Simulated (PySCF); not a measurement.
**H2S2 at M06-2X/STO-3G**

Aim: the vertical ionisation energy of H2S2 at M06-2X/STO-3G, from 2 runs. The job is set up through a Python script.

The calculation is run with PySCF 2.14.0.

8 further runs of the same task are left out: 8 set aside as unsound or not needed.

**1. Starting point**

H2S2 has 4 atoms, charge 0, and is taken as a singlet. The shape is that of a GFN2-xTB optimisation.

Bond lengths: S1–S2 2.045 Å, S1–H3 1.340 Å, S2–H4 1.340 Å. Angles: S1–S2–H4 98.2°, S2–S1–H3 98.1°.

**2. The energy at M06-2X/STO-3G**

Input file geometry.xyz:

```xyz
4

S     -0.427380    -0.511820    -0.893940
S     -0.422510     0.717510     0.740680
H      0.706880    -0.077850    -1.459730
H      0.143010    -0.127830     1.612990
```

Input file calc.py:

```python
from pyscf import gto, dft

mol = gto.Mole()
mol.atom = 'geometry.xyz'
mol.spin = 0
mol.verbose = 3
mol.basis = 'sto-3g'
mol.max_memory = 1860
mol.charge = 0
mol.build()

myscf = dft.RKS(mol)
myscf.xc = 'm06-2x'
myscf.grids.level = 5
myscf.conv_tol = 1e-10
myscf.kernel()
if not myscf.converged:
    myscf = myscf.newton().run(myscf.mo_coeff, myscf.mo_occ)

energy = myscf.e_tot
print(f'total energy: {energy:.8f} hartree')
```

The run is started by

```
$ OMP_NUM_THREADS=1 python calc.py
```

Log:

```text
converged SCF energy = -788.75328225651
total energy: -788.75328226 hartree
```

It took 3 s on 1 thread of Arm Neoverse V1, shared host; peak memory 0.2 GiB.

**3. The doublet cation at the same level**

Input file job.py:

```python
from pyscf import gto, dft

mol = gto.Mole()
mol.atom = 'S -0.427380 -0.511820 -0.893940; S -0.422510 0.717510 0.740680; H 0.706880 -0.077850 -1.459730; H 0.143010 -0.127830 1.612990'
mol.verbose = 4
mol.spin = 1
mol.charge = 1
mol.max_memory = 1860
mol.basis = 'sto-3g'
mol.build()

mf = dft.UKS(mol)
mf.xc = 'm06-2x'
mf.grids.level = 5
mf.conv_tol = 1e-10
mf.kernel()
if not mf.converged:
    mf = mf.newton().run(mf.mo_coeff, mf.mo_occ)

e_final = mf.e_tot
print(f'total energy: {e_final:.8f} hartree')
```

The run is started by

```
$ OMP_NUM_THREADS=1 python job.py
```

Log:

```text
PySCF version 2.14.0

[INPUT] num. atoms = 4
[INPUT] num. electrons = 33
[INPUT] charge = 1
[INPUT] spin (= nelec alpha-beta = 2S) = 1
[INPUT] symmetry False subgroup None
[INPUT] Mole.unit = angstrom
[INPUT] Symbol           X                Y                Z      unit          X                Y                Z       unit  Magmom
[INPUT]  1 S     -0.427380000000  -0.511820000000  -0.893940000000 AA   -0.807631151117  -0.967199625075  -1.689301771794 Bohr   0.0
[INPUT]  2 S     -0.422510000000   0.717510000000   0.740680000000 AA   -0.798428184890   1.355897391637   1.399682345943 Bohr   0.0
[INPUT]  3 H      0.706880000000  -0.077850000000  -1.459730000000 AA    1.335809602933  -0.147115178797  -2.758489915811 Bohr   0.0
[INPUT]  4 H      0.143010000000  -0.127830000000   1.612990000000 AA    0.270249733074  -0.241563690503   3.048109341662 Bohr   0.0

nuclear repulsion = 85.5583699658017
number of shells = 12
number of NR pGTOs = 60
number of NR cGTOs = 20
basis = sto-3g
ecp = {}

******** <class 'pyscf.dft.uks.UKS'> ********
method = UKS
initial guess = minao
damping factor = 0
level_shift factor = 0
DIIS = <class 'pyscf.scf.diis.CDIIS'>
diis_start_cycle = 1
diis_space = 8
diis_damp = 0
SCF conv_tol = 1e-10
SCF conv_tol_grad = None
SCF max_cycles = 50
direct_scf = True
direct_scf_tol = 1e-13
number electrons alpha = 17  beta = 16
XC library pyscf.dft.libxc version 7.0.0
    S. Lehtola, C. Steigemann, M. J.T. Oliveira, and M. A.L. Marques.,  SoftwareX 7, 1–5 (2018)
XC functionals = m06-2x
    Y. Zhao and D. G. Truhlar.,  Theor. Chem. Acc. 120, 215 (2008)
    Y. Zhao and D. G. Truhlar.,  Theor. Chem. Acc. 120, 215 (2008)
radial grids:
    Treutler-Ahlrichs [JCP 102, 346 (1995); DOI:10.1063/1.469408] (M4) radial grids

becke partition: Becke, JCP 88, 2547 (1988); DOI:10.1063/1.454033
pruning grids: <function nwchem_prune>
grids dens level: 5
symmetrized grids: False
atomic radii adjust function: <function treutler_atomic_radii_adjust>
small_rho_cutoff = 0
Set gradient conv threshold to 1e-05
tot grids = 133176
init E= -788.403267801489
[... the frontier-level lines of each cycle are left out ...]


cycle= 1 E= -788.474662143968  delta_E= -0.0714  |g|= 0.0883  |ddm|= 1.89
cycle= 2 E= -788.483907012819  delta_E= -0.00924  |g|= 0.0093  |ddm|= 0.253
cycle= 3 E= -788.484030443855  delta_E= -0.000123  |g|= 0.00283  |ddm|= 0.0278
cycle= 4 E= -788.484048165528  delta_E= -1.77e-05  |g|= 0.00169  |ddm|= 0.0111
cycle= 5 E= -788.484052239865  delta_E= -4.07e-06  |g|= 0.00133  |ddm|= 0.00685
cycle= 6 E= -788.484054811802  delta_E= -2.57e-06  |g|= 0.000217  |ddm|= 0.00424
cycle= 7 E= -788.484054948186  delta_E= -1.36e-07  |g|= 4.62e-05  |ddm|= 0.00126
cycle= 8 E= -788.484054954429  delta_E= -6.24e-09  |g|= 7.67e-06  |ddm|= 0.000289
cycle= 9 E= -788.484054954612  delta_E= -1.82e-10  |g|= 4.71e-06  |ddm|= 4.48e-05
cycle= 10 E= -788.484054954685  delta_E= -7.32e-11  |g|= 4.21e-06  |ddm|= 2.84e-05
Extra cycle  E= -788.484054954723  delta_E= -3.85e-11  |g|= 2.91e-06  |ddm|= 1.82e-05
converged SCF energy = -788.484054954723  <S^2> = 0.75047345  2S+1 = 2.0004734
total energy: -788.48405495 hartree
```

Wall time 6.3 s (1 thread of Arm Neoverse V1, shared host); peak memory 0.22 GiB.

**4. Summary of results**

Level: M06-2X/STO-3G.

| quantity | value |
| --- | --- |
| singlet H2S2: total energy | -788.75328 Eh |
| singlet H2S2: dipole moment | 1.07 D |
| singlet H2S2: HOMO energy | -5.13 eV |
| singlet H2S2: LUMO energy | 5.52 eV |
| singlet H2S2: HOMO–LUMO gap | 10.65 eV |
| doublet cation: total energy | -788.48405 Eh |
| doublet cation: HOMO energy (highest over α and β) | -13.38 eV |
| doublet cation: LUMO energy (lowest over α and β) | -9.50 eV |
| doublet cation: ⟨S²⟩ | 0.750 |
| vertical ionisation energy (to the doublet cation) | 7.326 eV |

What this shows: Removing an electron at fixed nuclei costs 7.33 eV (707 kJ/mol). The negative HOMO energy of the first species, 5.13 eV, lies 2.20 eV below that difference. In a minimal basis such a difference can be off by several eV, whatever the method. Mulliken charges (doublet cation) run from +0.12 on H3 to +0.39 on S2.
